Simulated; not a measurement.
According to r²SCAN in a plane-wave PAW code, InAs in the zinc blende structure (F-43m) relaxes to a = 6.108 Å. As has 4 nearest neighbours from 2.64 Å (tetrahedral); In has 4 nearest neighbours from 2.64 Å (tetrahedral).

The Kohn–Sham gap is 0.08 eV (direct). The valence maximum lies at Γ and the conduction minimum at Γ. The screened hybrid HSE06 puts the gap at 0.36 eV. Gap from r²SCAN with spin–orbit coupling: none (metallic).

An equation-of-state fit gives a bulk modulus of 57.2 GPa. Bader charges are As -0.84, In +0.84 e.

Measured, for comparison: gap (eV) 0.44 [E0, Γ; static lattice; as given in arXiv:2302.06325] against 0.08 (0.00 with spin–orbit coupling); HSE06 0.36; a (Å) 6.047 [static lattice; 0 K; as given in Daniel Mejia-Rodriguez, S. B. Trickey, Physical review. B. (2018), arXiv:1807.09216] against 6.108; B₀ (GPa) 58.6 [static lattice; 0 K; as given in Daniel Mejia-Rodriguez, S. B. Trickey, Physical review. B. (2018), arXiv:1807.09216] against 57.2. The calculation is for a static lattice.

The r²SCAN relaxation kept the symmetry of its start. Scalar-relativistic: spin–orbit coupling is off unless named, which matters more the heavier the elements.

Potentials: the later of the program's two PAW sets.
